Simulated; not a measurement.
# The oxygen atom (triplet): density functionals in def2-SVPD

Aim: run the oxygen atom (triplet) with a set of functionals in one basis and compare levels, spin and time.

Method: def2-SVPD, all electrons in the functionals, frozen cores in the correlation of double hybrids and RPA; program: unnamed code, Gaussian basis.

To be run: SPW92, PBE, BLYP, revPBE, r2SCAN, B97M-V, PBE0, B3LYP, r2SCANh, r2SCAN0, BHLYP, CAM-B3LYP, wB97X-V, wB97M-V, HSE06, B2PLYP, PBE-QIDH, RPA-PBE.

## 1. The atom

A free atom, in its lowest state of this spin that the program finds.

1 atom, charge 0, spin multiplicity 3.

No dispersion term is added; B97M-V, wB97X-V, wB97M-V hold VV10 nonlocal correlation. B3LYP takes the VWN-RPA correlation. HSE06 is the plane-wave form.

## 2. SPW92 (unrestricted)

in.yaml

```yaml
crystal:
  periodic: [false, false, false]
  atoms:
    - {symbol: O, position_ang: [0.000000, 0.000000, 0.000000]}
basis:
  gaussian: {orbitals: def2-SVPD}
magnetization: {spin_polarized: true, initial_magnetization: 2}
hamiltonian: {xc: {name: SPW92}}
```

Launch:

```console
$ dft run in.yaml --threads 1 --pin off --events-out ev --progress --plain --max-ram 2393MiB
```

The log of the run:

```text
Functional definition: SPW92
  name "SPW92"
  cite "Dirac, Proc. Camb. Phil. Soc. 26, 376 (1930) doi:10.1017/S0305004100016108"
  cite "Slater, Phys. Rev. 81, 385 (1951) doi:10.1103/PhysRev.81.385"
  cite "Perdew & Wang, Phys. Rev. B 45, 13244 (1992) doi:10.1103/PhysRevB.45.13244"
  exchange = slater_x
  correlation = pw_c
146 factors; their error is unknown
mean field evaluation 1: about -2025.2983 eV, gradient 7.6e0 eV
mean field evaluation 2: about -2025.2500 eV, gradient 8.3e0 eV
mean field evaluation 4: about -2025.5266 eV, gradient 5.5e-3 eV
mean field evaluation 8: about -2025.5190 eV, gradient 2.5e-5 eV
mean field evaluation 16: about -2025.4074 eV, gradient 5.4e0 eV
mean field -2025.51897350 eV, -74.4364493301 hartree, gradient 2.5e-5 eV, S^2 2.003922; 2 other end points of the search recorded, 0 dependent functions left out
reference -2025.51900337 eV, -74.4364504276 hartree; 5, 3 occupied and 18, 20 virtual orbitals, 146 factors
Total energy: -2025.51900337 eV, -74.4364504276 hartree
```

Wall time 0.12 s (1 thread of Intel Xeon 6975P-C, shared host).

From the report: ⟨S²⟩ of the determinant 2.004 (pure triplet: 2.00).

## 3. PBE (unrestricted)

in.yaml, as its differences from that of step 2:

```diff
@@ -7,2 +7,3 @@
 magnetization: {spin_polarized: true, initial_magnetization: 2}
-hamiltonian: {xc: {name: SPW92}}
+hamiltonian: {xc: {name: PBE}}
+output: {orbitals: {seedname: orbitals}}
```

Same command.

The log of the run:

```text
Functional definition: PBE
  name "PBE"
  cite "Perdew, Burke & Ernzerhof, Phys. Rev. Lett. 77, 3865 (1996) doi:10.1103/PhysRevLett.77.3865"
  parent pbe
  parameter kappa = 0.804
  parameter beta = 0.06672455060314922
  exchange = pbe_x(kappa = kappa, mu = beta*pi^2/3)
  correlation = pbe_c(beta = beta)
146 factors; their error is unknown
mean field evaluation 1: about -2038.5350 eV, gradient 8.1e0 eV
mean field evaluation 2: about -2038.4975 eV, gradient 8.5e0 eV
mean field evaluation 4: about -2038.7991 eV, gradient 9.8e-3 eV
mean field evaluation 8: about -2038.7917 eV, gradient 1.4e-4 eV
mean field evaluation 16: about -2038.7917 eV, gradient 1.6e-5 eV
mean field evaluation 32: about -2038.6713 eV, gradient 5.4e0 eV
mean field -2038.79170602 eV, -74.9242132534 hartree, gradient 3.1e-6 eV, S^2 2.003034; 6 other end points of the search recorded, 0 dependent functions left out
reference -2038.79173966 eV, -74.9242144899 hartree; 5, 3 occupied and 18, 20 virtual orbitals, 146 factors
Total energy: -2038.79173966 eV, -74.9242144899 hartree
```

Run time: 0.27 s. Hardware: 1 thread of Intel Xeon 6975P-C, shared host.

From the report: ⟨S²⟩ of the determinant 2.003 (pure triplet: 2.00).

## 4. BLYP (unrestricted)

in.yaml, as its differences from that of step 3:

```diff
@@ -7,3 +7,2 @@
 magnetization: {spin_polarized: true, initial_magnetization: 2}
-hamiltonian: {xc: {name: PBE}}
-output: {orbitals: {seedname: orbitals}}
+hamiltonian: {xc: {name: BLYP}}
```

Launched as before.

The log of the run:

```text
Functional definition: BLYP
  name "BLYP"
  cite "Becke, Phys. Rev. A 38, 3098 (1988) doi:10.1103/PhysRevA.38.3098"
  cite "Lee, Yang & Parr, Phys. Rev. B 37, 785 (1988) doi:10.1103/PhysRevB.37.785"
  parameter beta = 0.0042
  parameter a = 0.04918
  parameter b = 0.132
  parameter c = 0.2533
  parameter d = 0.349
  exchange = b88_x(beta = beta)
  correlation = lyp_c(a = a, b = b, c = c, d = d)
146 factors; their error is unknown
mean field evaluation 1: about -2040.5381 eV, gradient 8.5e0 eV
mean field evaluation 2: about -2040.4466 eV, gradient 9.6e0 eV
mean field evaluation 4: about -2040.8249 eV, gradient 1.1e-2 eV
mean field evaluation 8: about -2040.8175 eV, gradient 1.3e-4 eV
mean field evaluation 16: about -2040.8175 eV, gradient 1.1e-5 eV
mean field evaluation 32: about -2040.7151 eV, gradient 5.0e0 eV
mean field -2040.81749671 eV, -74.9986596882 hartree, gradient 3.7e-6 eV, S^2 2.003261; 6 other end points of the search recorded, 0 dependent functions left out
reference -2040.81771625 eV, -74.9986677563 hartree; 5, 3 occupied and 18, 20 virtual orbitals, 146 factors
Total energy: -2040.81771625 eV, -74.9986677563 hartree
```

Wall time 0.24 s (1 thread of Intel Xeon 6975P-C, shared host).

From the report: ⟨S²⟩ of the determinant 2.003 (pure triplet: 2.00).

## 5. revPBE (unrestricted)

in.yaml, as its differences from that of step 4:

```diff
@@ -7,2 +7,2 @@
 magnetization: {spin_polarized: true, initial_magnetization: 2}
-hamiltonian: {xc: {name: BLYP}}
+hamiltonian: {xc: {name: revPBE}}
```

Same command.

The log of the run:

```text
Functional definition: revPBE
  name "revPBE"
  cite "Zhang & Yang, Phys. Rev. Lett. 80, 890 (1998) doi:10.1103/PhysRevLett.80.890"
  cite "Perdew, Burke & Ernzerhof, Phys. Rev. Lett. 77, 3865 (1996) doi:10.1103/PhysRevLett.77.3865"
  parameter kappa = 1.245
  parameter beta = 0.06672455060314922
  exchange = pbe_x(kappa = kappa, mu = beta*pi^2/3)
  correlation = pbe_c(beta = beta)
146 factors; their error is unknown
mean field evaluation 1: about -2040.2194 eV, gradient 8.0e0 eV
mean field evaluation 2: about -2040.1918 eV, gradient 8.3e0 eV
mean field evaluation 4: about -2040.4779 eV, gradient 1.0e-2 eV
mean field evaluation 8: about -2040.4704 eV, gradient 1.7e-4 eV
mean field evaluation 16: about -2040.4704 eV, gradient 1.7e-5 eV
mean field evaluation 32: about -2040.3668 eV, gradient 4.9e0 eV
mean field -2040.47038811 eV, -74.9859036826 hartree, gradient 4.9e-6 eV, S^2 2.003240; 6 other end points of the search recorded, 0 dependent functions left out
reference -2040.47042993 eV, -74.9859052195 hartree; 5, 3 occupied and 18, 20 virtual orbitals, 146 factors
Total energy: -2040.47042993 eV, -74.9859052195 hartree
```

Wall time 0.24 s (1 thread of Intel Xeon 6975P-C, shared host).

From the report: ⟨S²⟩ of the determinant 2.003 (pure triplet: 2.00).

## 6. r2SCAN (unrestricted)

in.yaml, as its differences from that of step 5:

```diff
@@ -7,2 +7,2 @@
 magnetization: {spin_polarized: true, initial_magnetization: 2}
-hamiltonian: {xc: {name: revPBE}}
+hamiltonian: {xc: {name: r2SCAN}}
```

The command is unchanged.

The log of the run:

```text
Functional definition: r2SCAN
  name "r2SCAN"
  cite "Furness, Kaplan, Ning, Perdew & Sun, J. Phys. Chem. Lett. 11, 8208 (2020) doi:10.1021/acs.jpclett.0c02405"
  cite "Furness, Kaplan, Ning, Perdew & Sun, J. Phys. Chem. Lett. 11, 9248 (2020) doi:10.1021/acs.jpclett.0c03077"
  parent r2scan
  parameter k0 = 0.174
  parameter k1 = 0.065
  parameter a1 = 4.9479
  exchange = r2scan_x(k0 = k0, k1 = k1, a1 = a1)
  correlation = r2scan_c
146 factors; their error is unknown
mean field evaluation 1: about -2039.8496 eV, gradient 7.3e0 eV
mean field evaluation 2: about -2039.9360 eV, gradient 5.4e0 eV
mean field evaluation 4: about -2040.0540 eV, gradient 1.8e-2 eV
mean field evaluation 8: about -2040.0487 eV, gradient 9.2e-4 eV
mean field -2040.04873363 eV, -74.9704081662 hartree, gradient 3.8e-5 eV, S^2 2.005434; 0 other end points of the search recorded, 0 dependent functions left out
reference -2040.04874886 eV, -74.9704087259 hartree; 5, 3 occupied and 18, 20 virtual orbitals, 146 factors
Total energy: -2040.04874886 eV, -74.9704087259 hartree
```

Wall time 0.27 s (1 thread of Intel Xeon 6975P-C, shared host).

From the report: ⟨S²⟩ of the determinant 2.005 (pure triplet: 2.00).

## 7. B97M-V (unrestricted)

in.yaml, as its differences from that of step 6:

```diff
@@ -7,2 +7,2 @@
 magnetization: {spin_polarized: true, initial_magnetization: 2}
-hamiltonian: {xc: {name: r2SCAN}}
+hamiltonian: {xc: {name: B97M-V}}
```

The command is unchanged.

The log of the run:

```text
Functional definition: B97M-V
  name "B97M-V"
  cite "Mardirossian & Head-Gordon, J. Chem. Phys. 142, 074111 (2015) doi:10.1063/1.4907719"
  cite "Becke, J. Chem. Phys. 107, 8554 (1997) doi:10.1063/1.475007"
  cite "Vydrov & Van Voorhis, J. Chem. Phys. 133, 244103 (2010) doi:10.1063/1.3521275"
  # Of w^i u^j: cxij and so on, Table III.
  parameter cx00 = 1.000
  parameter cx01 = 1.308
  parameter cx02 = 1.901
  parameter cx10 = 0.416
  parameter cx11 = 3.070
  parameter css00 = 1.000
  parameter css02 = -1.855
  parameter css10 = -5.668
  parameter css32 = -20.497
  parameter css42 = -20.364
  parameter cos00 = 1.000
  parameter cos01 = 1.573
  parameter cos03 = -6.298
  parameter cos10 = 2.535
  parameter cos32 = -6.427
  parameter b = 6.0
  parameter c = 0.01
  gx(w, u) = cx00 + cx01*u + cx02*u^2 + (cx10 + cx11*u)*w
  gss(w, u) = css00 + css02*u^2 + css10*w + (css32*w^3 + css42*w^4)*u^2
  gos(w, u) = cos00 + cos01*u + cos03*u^3 + cos10*w + cos32*w^3*u^2
  exchange = spin_sum(e_x_unif_s*gx(b97_w, b97_u_x))
  correlation = spin_sum(e_c_pw_mod_same_spin*gss(b97_w, b97_u_same))
      + integral(e_c_pw_mod_opposite_spin*gos(b97_w_opposite, b97_u_opposite)) + vv10(b, c)
146 factors; their error is unknown
mean field evaluation 1: about -2040.1923 eV, gradient 7.0e0 eV
mean field evaluation 2: about -2040.2696 eV, gradient 5.0e0 eV
mean field evaluation 4: about -2040.3750 eV, gradient 9.2e-3 eV
mean field evaluation 8: about -2040.3666 eV, gradient 2.7e-4 eV
mean field -2040.36658335 eV, -74.9820889278 hartree, gradient 1.2e-5 eV, S^2 2.006298; 0 other end points of the search recorded, 0 dependent functions left out
reference -2040.36663361 eV, -74.9820907749 hartree; 5, 3 occupied and 18, 20 virtual orbitals, 146 factors
Total energy: -2040.36663361 eV, -74.9820907749 hartree
```

Wall time 0.27 s (1 thread of Intel Xeon 6975P-C, shared host).

From the report: ⟨S²⟩ of the determinant 2.006 (pure triplet: 2.00).

## 8. PBE0 (unrestricted)

in.yaml, as its differences from that of step 7:

```diff
@@ -7,2 +7,3 @@
 magnetization: {spin_polarized: true, initial_magnetization: 2}
-hamiltonian: {xc: {name: B97M-V}}
+hamiltonian: {xc: {name: PBE0}}
+output: {orbitals: {seedname: orbitals}}
```

Same command.

The log of the run:

```text
Functional definition: PBE0
  name "PBE0"
  cite "Adamo & Barone, J. Chem. Phys. 110, 6158 (1999) doi:10.1063/1.478522"
  cite "Perdew, Burke & Ernzerhof, Phys. Rev. Lett. 77, 3865 (1996) doi:10.1103/PhysRevLett.77.3865"
  parent pbe
  parameter a = 0.25
  parameter kappa = 0.804
  parameter beta = 0.06672455060314922
  exchange = (1 - a)*pbe_x(kappa = kappa, mu = beta*pi^2/3) + a*exact_x
  correlation = pbe_c(beta = beta)
155 factors; their error is unknown
mean field evaluation 1: about -2038.8666 eV, gradient 5.7e0 eV
mean field evaluation 2: about -2038.9488 eV, gradient 3.1e0 eV
mean field evaluation 4: about -2038.9886 eV, gradient 3.8e-2 eV
mean field evaluation 8: about -2039.0019 eV, gradient 7.1e-4 eV
mean field -2039.00185026 eV, -74.9319359120 hartree, gradient 2.4e-5 eV, S^2 2.003727; 0 other end points of the search recorded, 0 dependent functions left out
reference -2039.00187635 eV, -74.9319368706 hartree; 5, 3 occupied and 18, 20 virtual orbitals, 155 factors
Total energy: -2039.00187635 eV, -74.9319368706 hartree
```

Run time: 0.12 s. Hardware: 1 thread of Intel Xeon 6975P-C, shared host.

From the report: ⟨S²⟩ of the determinant 2.004 (pure triplet: 2.00).

## 9. B3LYP (unrestricted)

in.yaml, as its differences from that of step 8:

```diff
@@ -7,3 +7,2 @@
 magnetization: {spin_polarized: true, initial_magnetization: 2}
-hamiltonian: {xc: {name: PBE0}}
-output: {orbitals: {seedname: orbitals}}
+hamiltonian: {xc: {name: B3LYP}}
```

Same command.

The log of the run:

```text
Functional definition: B3LYP
  name "B3LYP"
  cite "Stephens, Devlin, Chabalowski & Frisch, J. Phys. Chem. 98, 11623 (1994) doi:10.1021/j100096a001"
  cite "Becke, Phys. Rev. A 38, 3098 (1988) doi:10.1103/PhysRevA.38.3098"
  cite "Lee, Yang & Parr, Phys. Rev. B 37, 785 (1988) doi:10.1103/PhysRevB.37.785"
  cite "Vosko, Wilk & Nusair, Can. J. Phys. 58, 1200 (1980) doi:10.1139/p80-159"
  parameter a0 = 0.2
  parameter ax = 0.72
  parameter ac = 0.81
  exchange = (1 - a0 - ax)*slater_x + ax*b88_x + a0*exact_x
  correlation = (1 - ac)*vwn_rpa_c + ac*lyp_c
146 factors; their error is unknown
mean field evaluation 1: about -2040.9504 eV, gradient 6.2e0 eV
mean field evaluation 2: about -2041.0164 eV, gradient 4.4e0 eV
mean field evaluation 4: about -2041.0962 eV, gradient 2.9e-2 eV
mean field evaluation 8: about -2041.1052 eV, gradient 4.1e-4 eV
mean field -2041.10515362 eV, -75.0092308847 hartree, gradient 1.1e-5 eV, S^2 2.003773; 0 other end points of the search recorded, 0 dependent functions left out
reference -2041.10532118 eV, -75.0092370425 hartree; 5, 3 occupied and 18, 20 virtual orbitals, 146 factors
Total energy: -2041.10532118 eV, -75.0092370425 hartree
```

Run time: 0.12 s. Hardware: 1 thread of Intel Xeon 6975P-C, shared host.

From the report: ⟨S²⟩ of the determinant 2.004 (pure triplet: 2.00).

## 10. r2SCANh (unrestricted)

in.yaml, as its differences from that of step 9:

```diff
@@ -7,2 +7,2 @@
 magnetization: {spin_polarized: true, initial_magnetization: 2}
-hamiltonian: {xc: {name: B3LYP}}
+hamiltonian: {xc: {name: r2SCANh}}
```

The command is unchanged.

The log of the run:

```text
Functional definition: r2SCANh
  name "r2SCANh"
  cite "Bursch, Neugebauer, Ehlert & Grimme, J. Chem. Phys. 156, 134105 (2022) doi:10.1063/5.0086040"
  cite "Furness, Kaplan, Ning, Perdew & Sun, J. Phys. Chem. Lett. 11, 8208 (2020) doi:10.1021/acs.jpclett.0c02405"
  cite "Furness, Kaplan, Ning, Perdew & Sun, J. Phys. Chem. Lett. 11, 9248 (2020) doi:10.1021/acs.jpclett.0c03077"
  parent r2scan
  parameter a = 0.1
  parameter k0 = 0.174
  parameter k1 = 0.065
  parameter a1 = 4.9479
  exchange = (1 - a)*r2scan_x(k0 = k0, k1 = k1, a1 = a1) + a*exact_x
  correlation = r2scan_c
146 factors; their error is unknown
mean field evaluation 1: about -2039.8555 eV, gradient 6.5e0 eV
mean field evaluation 2: about -2039.9539 eV, gradient 3.9e0 eV
mean field evaluation 4: about -2040.0145 eV, gradient 3.0e-2 eV
mean field evaluation 8: about -2040.0173 eV, gradient 1.2e-3 eV
mean field -2040.01725874 eV, -74.9692514854 hartree, gradient 4.0e-5 eV, S^2 2.005528; 0 other end points of the search recorded, 0 dependent functions left out
reference -2040.01727271 eV, -74.9692519989 hartree; 5, 3 occupied and 18, 20 virtual orbitals, 146 factors
Total energy: -2040.01727271 eV, -74.9692519989 hartree
```

Run time: 0.27 s. Hardware: 1 thread of Intel Xeon 6975P-C, shared host.

From the report: ⟨S²⟩ of the determinant 2.006 (pure triplet: 2.00).

## 11. r2SCAN0 (unrestricted)

in.yaml, as its differences from that of step 10:

```diff
@@ -7,2 +7,2 @@
 magnetization: {spin_polarized: true, initial_magnetization: 2}
-hamiltonian: {xc: {name: r2SCANh}}
+hamiltonian: {xc: {name: r2SCAN0}}
```

Launched as before.

The log of the run:

```text
Functional definition: r2SCAN0
  name "r2SCAN0"
  cite "Bursch, Neugebauer, Ehlert & Grimme, J. Chem. Phys. 156, 134105 (2022) doi:10.1063/5.0086040"
  cite "Furness, Kaplan, Ning, Perdew & Sun, J. Phys. Chem. Lett. 11, 8208 (2020) doi:10.1021/acs.jpclett.0c02405"
  cite "Furness, Kaplan, Ning, Perdew & Sun, J. Phys. Chem. Lett. 11, 9248 (2020) doi:10.1021/acs.jpclett.0c03077"
  parent r2scan
  parameter a = 0.25
  parameter k0 = 0.174
  parameter k1 = 0.065
  parameter a1 = 4.9479
  exchange = (1 - a)*r2scan_x(k0 = k0, k1 = k1, a1 = a1) + a*exact_x
  correlation = r2scan_c
155 factors; their error is unknown
mean field evaluation 1: about -2039.8389 eV, gradient 5.7e0 eV
mean field evaluation 2: about -2039.9368 eV, gradient 2.1e0 eV
mean field evaluation 4: about -2039.9569 eV, gradient 5.5e-2 eV
mean field evaluation 8: about -2039.9718 eV, gradient 1.9e-3 eV
mean field -2039.97182864 eV, -74.9675819601 hartree, gradient 6.9e-5 eV, S^2 2.005672; 0 other end points of the search recorded, 0 dependent functions left out
reference -2039.97184068 eV, -74.9675824024 hartree; 5, 3 occupied and 18, 20 virtual orbitals, 155 factors
Total energy: -2039.97184068 eV, -74.9675824024 hartree
```

It took 0.24 s on 1 thread of Intel Xeon 6975P-C, shared host.

From the report: ⟨S²⟩ of the determinant 2.006 (pure triplet: 2.00).

## 12. BHLYP (unrestricted)

in.yaml, as its differences from that of step 11:

```diff
@@ -7,2 +7,2 @@
 magnetization: {spin_polarized: true, initial_magnetization: 2}
-hamiltonian: {xc: {name: r2SCAN0}}
+hamiltonian: {xc: {name: BHLYP}}
```

The command is unchanged.

The log of the run:

```text
Functional definition: BHLYP
  name "BHLYP"
  cite "Becke, J. Chem. Phys. 98, 1372 (1993) doi:10.1063/1.464304"
  cite "Becke, Phys. Rev. A 38, 3098 (1988) doi:10.1103/PhysRevA.38.3098"
  cite "Lee, Yang & Parr, Phys. Rev. B 37, 785 (1988) doi:10.1103/PhysRevB.37.785"
  parameter a = 0.5
  exchange = (1 - a)*b88_x + a*exact_x
  correlation = lyp_c
169 factors; their error is unknown
mean field evaluation 1: about -2040.4209 eV, gradient 4.6e0 eV
mean field evaluation 2: about -2040.5050 eV, gradient 9.8e-1 eV
mean field evaluation 4: about -2040.5124 eV, gradient 9.5e-2 eV
mean field evaluation 8: about -2040.5465 eV, gradient 1.3e-3 eV
mean field -2040.54650557 eV, -74.9887009477 hartree, gradient 7.7e-6 eV, S^2 2.004709; 0 other end points of the search recorded, 0 dependent functions left out
reference -2040.54661858 eV, -74.9887051006 hartree; 5, 3 occupied and 18, 20 virtual orbitals, 169 factors
Total energy: -2040.54661858 eV, -74.9887051006 hartree
```

It took 0.12 s on 1 thread of Intel Xeon 6975P-C, shared host.

From the report: ⟨S²⟩ of the determinant 2.005 (pure triplet: 2.00).

## 13. CAM-B3LYP (unrestricted)

in.yaml, as its differences from that of step 12:

```diff
@@ -7,2 +7,2 @@
 magnetization: {spin_polarized: true, initial_magnetization: 2}
-hamiltonian: {xc: {name: BHLYP}}
+hamiltonian: {xc: {name: CAM-B3LYP}}
```

The command is unchanged.

The log of the run:

```text
Functional definition: CAM-B3LYP
  name "CAM-B3LYP"
  cite "Yanai, Tew & Handy, Chem. Phys. Lett. 393, 51 (2004) doi:10.1016/j.cplett.2004.06.011"
  cite "Iikura, Tsuneda, Yanai & Hirao, J. Chem. Phys. 115, 3540 (2001) doi:10.1063/1.1383587"
  cite "Becke, Phys. Rev. A 38, 3098 (1988) doi:10.1103/PhysRevA.38.3098"
  cite "Lee, Yang & Parr, Phys. Rev. B 37, 785 (1988) doi:10.1103/PhysRevB.37.785"
  cite "Vosko, Wilk & Nusair, Can. J. Phys. 58, 1200 (1980) doi:10.1139/p80-159"
  parameter alpha = 0.19
  parameter beta = 0.46
  parameter omega = 0.33/bohr
  parameter ac = 0.81
  # Exact exchange under (alpha + beta erf(omega r))/r, Becke's under what is left of 1/r.
  exchange = (1 - alpha - beta)*b88_x + beta*b88_x_sr(omega) + alpha*exact_x + beta*exact_x_lr(omega)
  correlation = (1 - ac)*vwn5_c + ac*lyp_c
146 factors; their error is unknown
52 factors; integrals over basis functions are off by at most 1.7e-4 eV
mean field evaluation 1: about -2040.3771 eV, gradient 5.0e0 eV
mean field evaluation 2: about -2040.4503 eV, gradient 2.2e0 eV
mean field evaluation 4: about -2040.4703 eV, gradient 4.4e-2 eV
mean field evaluation 8: about -2040.4784 eV, gradient 1.1e-3 eV
mean field -2040.47840968 eV, -74.9861984696 hartree, gradient 8.6e-5 eV, S^2 2.003795; 0 other end points of the search recorded, 0 dependent functions left out
reference -2040.47849093 eV, -74.9862014558 hartree; 5, 3 occupied and 18, 20 virtual orbitals, 146 factors
Total energy: -2040.47849093 eV, -74.9862014558 hartree
```

It took 0.15 s on 1 thread of Intel Xeon 6975P-C, shared host.

From the report: ⟨S²⟩ of the determinant 2.004 (pure triplet: 2.00).

## 14. wB97X-V (unrestricted)

in.yaml, as its differences from that of step 13:

```diff
@@ -7,2 +7,2 @@
 magnetization: {spin_polarized: true, initial_magnetization: 2}
-hamiltonian: {xc: {name: CAM-B3LYP}}
+hamiltonian: {xc: {name: wB97X-V}}
```

Same command.

The log of the run:

```text
Functional definition: wB97X-V
  name "wB97X-V"
  cite "Mardirossian & Head-Gordon, Phys. Chem. Chem. Phys. 16, 9904 (2014) doi:10.1039/C3CP54374A"
  cite "Becke, J. Chem. Phys. 107, 8554 (1997) doi:10.1063/1.475007"
  cite "Vydrov & Van Voorhis, J. Chem. Phys. 133, 244103 (2010) doi:10.1063/1.3521275"
  parameter omega = 0.3/bohr
  parameter cx = 0.167
  parameter cx1 = 0.603
  parameter cx2 = 1.194
  parameter css0 = 0.556
  parameter css1 = -0.257
  parameter cos0 = 1.219
  parameter cos1 = -1.850
  parameter b = 6.0
  parameter c = 0.01
  exchange = spin_sum(e_x_unif_sr(omega)*poly(b97_u_x, 1 - cx, cx1, cx2)) + cx*exact_x_sr(omega) + exact_x_lr(omega)
  correlation = spin_sum(e_c_pw_same_spin*poly(b97_u_same, css0, css1))
      + integral(e_c_pw_opposite_spin*poly(b97_u_opposite, cos0, cos1)) + vv10(b, c)
146 factors; their error is unknown
45 factors; integrals over basis functions are off by at most 1.6e-4 eV
mean field evaluation 1: about -2040.2993 eV, gradient 4.2e0 eV
mean field evaluation 2: about -2040.3605 eV, gradient 1.1e0 eV
mean field evaluation 4: about -2040.3673 eV, gradient 4.7e-2 eV
mean field evaluation 8: about -2040.3730 eV, gradient 1.7e-3 eV
mean field -2040.37301769 eV, -74.9823253856 hartree, gradient 2.1e-5 eV, S^2 2.004028; 0 other end points of the search recorded, 0 dependent functions left out
reference -2040.37301696 eV, -74.9823253588 hartree; 5, 3 occupied and 18, 20 virtual orbitals, 146 factors
Total energy: -2040.37301696 eV, -74.9823253588 hartree
```

It took 0.27 s on 1 thread of Intel Xeon 6975P-C, shared host.

From the report: ⟨S²⟩ of the determinant 2.004 (pure triplet: 2.00).

(Part 1 of 2 ends here.)
